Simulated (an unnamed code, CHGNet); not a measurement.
For antifluorite Mg₂Si, the machine-learned potential CHGNet 0.3.0 (trained on PBE and PBE+U data) gives:

```
Quantity                                Result
------------------------------  --------------
equilibrium lattice constant a         6.363 Å
formation enthalpy              -0.057 eV/atom
```

**Question.** What does Hartree–Fock (unnamed code, PAW) give for the same quantities?

**Answer.** 
- lattice constant a: 6.441 Å (rises by 1.2 %)
- formation enthalpy: -0.364 eV/atom (moves by -0.307 eV/atom)

For comparison: formation enthalpy -0.269 eV/atom (measured, 298 K, copied from a table, unchecked, not corrected to a static lattice; as tabulated in Wang et al. (2021), doi:10.1038/s41598-021-94550-5).

Changes are worked out from the printed values.

Unless a cell is named, each level is at its own relaxed cell (CHGNet 0.3.0 21.47, Hartree–Fock 22.27 Å³/atom).

Caveats: the energies of CHGNet 0.3.0 can hold anion corrections fitted to measured formation enthalpies (CHGNet 0.3.0). The unnamed code's density-functional and Hartree–Fock values are scalar-relativistic unless marked +SOC, with PAW data made under PBE.
